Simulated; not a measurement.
# Al₂Si (triplet): geometry optimisation

Where does this start of Al₂Si (triplet) end when it is relaxed?

The runs use an electronic-structure code, Gaussian basis; UKS PBE0/def2-TZVP.

## (1) The starting structure

3 atoms, charge 0, spin multiplicity 3.

Atoms are counted from 1 here; the program's logs count them from 0.

Bond lengths: Al1–Si2 2.411 Å, Si2–Al3 2.411 Å. Angles: Al1–Si2–Al3 180.0°.

The start was built by rule and, where that kept it together, relaxed with GFN2-xTB. Sticks and bond lists go by distance. 

## (2) Relaxation

in.yaml reads:

```yaml
crystal:
  periodic: [false, false, false]
  atoms:
    - {symbol: Al, position_ang: [0.000000, 0.000000, -2.410894]}
    - {symbol: Si, position_ang: [0.000000, 0.000000, 0.000000]}
    - {symbol: Al, position_ang: [0.000000, 0.000000, 2.410894]}
basis:
  gaussian: {orbitals: def2-TZVP}
magnetization: {spin_polarized: true, initial_magnetization: 2}
hamiltonian: {xc: pbe0}
relax: {f_tol: 0.004, max_steps: 80}
```

On the command line:

```
dft run in.yaml --threads 1 --pin off --events-out ev --progress --plain --max-ram 2176MiB
```

Log:

```text
Functional definition: PBE0
  name "PBE0"
  cite "Adamo & Barone, J. Chem. Phys. 110, 6158 (1999) doi:10.1063/1.478522"
  cite "Perdew, Burke & Ernzerhof, Phys. Rev. Lett. 77, 3865 (1996) doi:10.1103/PhysRevLett.77.3865"
  parent pbe
  parameter a = 0.25
  parameter kappa = 0.804
  parameter beta = 0.06672455060314922
  exchange = (1 - a)*pbe_x(kappa = kappa, mu = beta*pi^2/3) + a*exact_x
  correlation = pbe_c(beta = beta)
826 factors; their error is unknown
mean field evaluation 1: about -21056.9143 eV, gradient 1.5e1 eV
mean field evaluation 2: about -21052.4885 eV, gradient 2.5e1 eV
mean field evaluation 4: about -21059.0513 eV, gradient 3.5e-1 eV
mean field evaluation 8: about -21059.1114 eV, gradient 5.9e-2 eV
mean field evaluation 16: about -21059.1114 eV, gradient 2.5e-5 eV
mean field evaluation 32: about -21059.2121 eV, gradient 1.7e-2 eV
mean field evaluation 64: about -21059.2118 eV, gradient 3.9e-2 eV
mean field -21059.21224359 eV, -773.9117755052 hartree, gradient 1.9e-10 eV, S^2 2.012327; 5 other end points of the search recorded, 0 dependent functions left out
the calculation of the forces begins
reference -21059.21226768 eV, -773.9117763906 hartree; 21, 19 occupied and 90, 92 virtual orbitals, 826 factors
relax step   1: F+E_penalty+E_count = -21059.21224359 eV  Δ(F+E_penalty+E_count) = +0.000e0 eV  max|allowed force component| = 9.362e-1 eV/Å  Δτ_max = 0.0000 Å  (284 SCF iters, accepted)
these checks for a lower state are left out or cut short: starts, cluster_reference, orbital_swaps, neighbouring_geometries, increment
826 factors; their error is unknown
mean field -21059.31347157 eV, -773.9154955647 hartree, gradient 1.3e-5 eV, S^2 2.012469; 0 other end points of the search recorded, 0 dependent functions left out
the calculation of the forces begins
reference -21059.31349627 eV, -773.9154964724 hartree; 21, 19 occupied and 90, 92 virtual orbitals, 826 factors
relax step   2: F+E_penalty+E_count = -21059.31347157 eV  Δ(F+E_penalty+E_count) = -1.012e-1 eV  max|allowed force component| = 6.649e-2 eV/Å  Δτ_max = 0.1064 Å  (52 SCF iters, accepted)
these checks for a lower state are left out or cut short: starts, cluster_reference, orbital_swaps, neighbouring_geometries, increment
826 factors; their error is unknown
mean field -21059.31412470 eV, -773.9155195669 hartree, gradient 2.2e-6 eV, S^2 2.012475; 0 other end points of the search recorded, 0 dependent functions left out
the calculation of the forces begins
reference -21059.31414945 eV, -773.9155204764 hartree; 21, 19 occupied and 90, 92 virtual orbitals, 826 factors
relax step   3: F+E_penalty+E_count = -21059.31412470 eV  Δ(F+E_penalty+E_count) = -6.531e-4 eV  max|allowed force component| = 4.357e-3 eV/Å  Δτ_max = 0.0093 Å  (73 SCF iters, accepted)
these checks for a lower state are left out or cut short: starts, cluster_reference, orbital_swaps, neighbouring_geometries, increment
826 factors; their error is unknown
mean field evaluation 96: about -21059.2542 eV, gradient 5.5e-2 eV
mean field -21059.31412757 eV, -773.9155196726 hartree, gradient 1.3e-5 eV, S^2 2.012475; 0 other end points of the search recorded, 0 dependent functions left out
the calculation of the forces begins
reference -21059.31415233 eV, -773.9155205822 hartree; 21, 19 occupied and 90, 92 virtual orbitals, 826 factors
relax step   4: F+E_penalty+E_count = -21059.31412757 eV  Δ(F+E_penalty+E_count) = -2.876e-6 eV  max|allowed force component| = 7.227e-5 eV/Å  Δτ_max = 0.0006 Å  (57 SCF iters, accepted)
826 factors; their error is unknown
mean field evaluation 128: about -21058.6057 eV, gradient 4.4e0 eV
mean field -21059.31412757 eV, -773.9155196726 hartree, gradient 1.3e-5 eV, S^2 2.012475; 6 other end points of the search recorded, 0 dependent functions left out
the calculation of the forces begins
reference -21059.31415233 eV, -773.9155205822 hartree; 21, 19 occupied and 90, 92 virtual orbitals, 826 factors
Total energy: -21059.31415233 eV, -773.9155205822 hartree
Atom 0 at    -0.000000    -0.000000    -2.527156 Å, force     0.000000    -0.000000    -0.000072 eV/Å
Atom 1 at     0.000000     0.000000    -0.000000 Å, force    -0.000000     0.000000    -0.000000 eV/Å
Atom 2 at    -0.000000    -0.000000     2.527156 Å, force     0.000000    -0.000000     0.000072 eV/Å
Dipole moment:     0.000000     0.000000    -0.000000 e Å
```

Run time: 81 s. Hardware: 1 thread of Arm Neoverse V2, shared host; peak memory 0.33 GiB.

Relaxation path:

```tsv
step	energy from step 1 (eV)	largest force component (eV/Å)
1	0.0000	0.9362
2	-0.1012	0.0665
3	-0.1019	0.0044
4	-0.1019	0.0001
```

Bond lengths before and after, largest changes first:

```tsv
bond	before (Å)	after (Å)	change (Å)
Si2–Al3	2.411	2.527	+0.116
Al1–Si2	2.411	2.527	+0.116
```

Mulliken charges at the end point, from the report:

```tsv
atom	value (e)
Al1	0.21
Si2	-0.42
Al3	0.21
```

At the end: Bond lengths: Al1–Si2 2.527 Å, Si2–Al3 2.527 Å. Angles: Al1–Si2–Al3 180.0°.

## (3) Outcome

| quantity | value |
| --- | --- |
| steps | 4 |
| energy gained | 0.102 eV |
| shift from the start (rms) | 0.095 Å |
| total energy | -21059.3142 eV |
| dipole moment | 0.00 D |
| ⟨S²⟩ | 2.012 |

What this shows: The bonds of the start are those of the end. Si2–Al3 went from 2.411 to 2.527 Å. No vibrations were run, so this is a stationary point, not a proven minimum, and this spin need not be the ground state's.
